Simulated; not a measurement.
According to PBE (plane waves, PAW), MgSe in the rock salt structure (Fm-3m) relaxes to a = 5.508 Å. Se has 6 nearest neighbours from 2.75 Å (octahedral); Mg has 6 nearest neighbours from 2.75 Å (octahedral). Against the elements it lies at -1.24 eV/atom, with no fitted shifts.

The Kohn–Sham gap is 1.77 eV (indirect). The valence maximum lies at Γ and the conduction minimum at X (3 equivalent valleys). The screened hybrid HSE06 puts the gap at 2.62 eV. Gap from PBE with spin–orbit coupling: 1.63 eV. Electrons at the band edge weigh 0.24, 0.24, 0.48 mₑ (principal values).

The bulk modulus is 60.6 GPa. Bader charges are Se -1.64, Mg +1.64 e.

Measured, for comparison: a (Å) 5.460 [room temperature; as given in M J Lucero, T M Henderson, G E Scuseria, Journal of Physics Condensed Matter (2012), arXiv:1111.4515] against 5.508; ΔH_f (eV/atom) -1.52 [room temperature; 298 K; as given in Yubo Zhang, Daniil A. Kitchaev, Julia Yang et al., npj Computational Materials (2018), doi:10.1038/s41524-018-0065-z] against -1.24. The calculation is for a static lattice.

The cell was relaxed with PBE under the symmetry of its start. The references are the lowest solids computed at this level, not always the standard phases. Scalar-relativistic: spin–orbit coupling is off unless named, which matters more the heavier the elements.

Potentials: the later of the program's two PAW sets.
